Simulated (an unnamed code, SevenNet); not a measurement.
For rock-salt SrS, the machine-learned potential SevenNet-0 (trained on PBE and PBE+U data) gives:

```
Quantity                          Result
------------------------------  --------
equilibrium lattice constant a   6.065 Å
bulk modulus B0                 49.5 GPa
```

What does B3LYP (VWN-RPA form) in the unnamed code (PAW) give for the same quantities?


- lattice constant a: 6.105 Å (rises by 0.7 %)
- bulk modulus: 48.4 GPa (decreases by 2.2 %)

For comparison: lattice constant a 6.024 Å (measured, temperature not stated, not corrected to a static lattice; as tabulated in Roshan et al. (2021), arXiv:2110.13857).

Changes are worked out from the printed values.

Unless a cell is named, each level is at its own relaxed cell (SevenNet-0 27.88, B3LYP (VWN-RPA form) 28.44 Å³/atom).

The unnamed code's density-functional and Hartree–Fock values are scalar-relativistic unless marked +SOC, with PAW data made under PBE.

The unnamed code is a first-principles code.
